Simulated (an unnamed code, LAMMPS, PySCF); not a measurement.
Rock-salt KCl: properties by level of theory

Reference values: lattice constant a 6.248 Å (measured, low temperature, zero-point motion not removed; as tabulated in Doll and Stoll (1997), arXiv:cond-mat/9707218); bulk modulus 19.7 GPa (measured, 4 K, zero-point motion not removed; as tabulated in Doll and Stoll (1997), arXiv:cond-mat/9707218).

```tsv
level (code)	lattice constant a (Å)	bulk modulus (GPa)
ionic model catlow1977 (shell model, LAMMPS)	6.212	21.3
ionic model joung2008 (rigid ions, set for SPC/E water, LAMMPS)	6.316	28.2
PBEsol (unnamed code)	___	___
PBE0 (unnamed code)	___	17.2
MP2 (PySCF)	___	21.4
```

Problem. What belongs in the gaps?

Solution. 
- PBEsol (unnamed code), lattice constant a (Å): 6.244
- PBEsol (unnamed code), bulk modulus (GPa): 18.4
- PBE0 (unnamed code), lattice constant a (Å): 6.341
- MP2 (PySCF), lattice constant a (Å): 6.171

Differences from the reference values (errors of the level alone only where the reference is corrected to a static lattice):

| level | lattice constant a (%) | bulk modulus (%) |
|---|---|---|
| ionic model catlow1977 | -0.58 | +8.1 |
| ionic model joung2008 | +1.09 | +43 |
| PBEsol | -0.06 | -6.6 |
| PBE0 | +1.49 | -12.7 |
| MP2 | -1.23 | +8.6 |

Nearest: lattice constant a, not ranked (one source); bulk modulus, not ranked (one source).

Empirical potentials (ionic model catlow1977, ionic model joung2008) are fitted to chosen data: where that held the value shown, agreement is built in, and what lay outside the fit can be far off.

The unnamed code's density-functional and Hartree–Fock values are scalar-relativistic unless marked +SOC, with PAW data made under PBE.

Differences are worked out from the printed values.

Static lattice: no zero-point or thermal effects.
